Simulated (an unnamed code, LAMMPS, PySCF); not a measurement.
# Rock-salt MgO: properties by level of theory

Reference values: lattice constant a 4.189 Å (measured, static lattice: zero-point anharmonic expansion removed; as tabulated in Mejia-Rodriguez and Trickey (2018), arXiv:1807.09216); bulk modulus 170 GPa (measured, 0 K value with the zero-point phonon effect removed; as tabulated in Mejia-Rodriguez and Trickey (2018), arXiv:1807.09216).

```
level (code)                                lattice parameter a (Å)  bulk modulus B0 (GPa)
------------------------------------------  -----------------------  ---------------------
ionic model bush1994 (shell model, LAMMPS)                    4.206                    247
LDA (unnamed code)                                                  4.160                    172
PBE0 (unnamed code)                                                 4.202                    167
Hartree–Fock (PySCF)                                          4.181                    183
```

Differences from the reference values (errors of the level alone only where the reference is corrected to a static lattice):

```
level                 lattice constant a (%)  bulk modulus (%)
--------------------  ----------------------  ----------------
ionic model bush1994                   +0.41               +45
LDA                                    -0.69              +1.2
PBE0                                   +0.31              -1.8
Hartree–Fock                           -0.19              +7.6
```

Nearest: lattice constant a, Hartree–Fock or PBE0; bulk modulus, LDA or PBE0. Empirical potentials aren't ranked on values they can be fitted to.

Empirical potentials (ionic model bush1994) are fitted to chosen data, which need not cover the solid at hand: agreement can be built in, and what lay outside the fit can be far off.

The unnamed code's density-functional values are scalar-relativistic, with PAW data made under PBE. The Hartree–Fock values are from PySCF with GTH-HF pseudopotentials and Gaussian bases. They are uncertain by about 0.02 Å and 5 GPa, so the sign of Hartree–Fock's difference in lattice constant isn't settled.

Differences are worked out from the printed values.

Static lattice: no zero-point or thermal effects.

The unnamed code is a program for electronic structure.
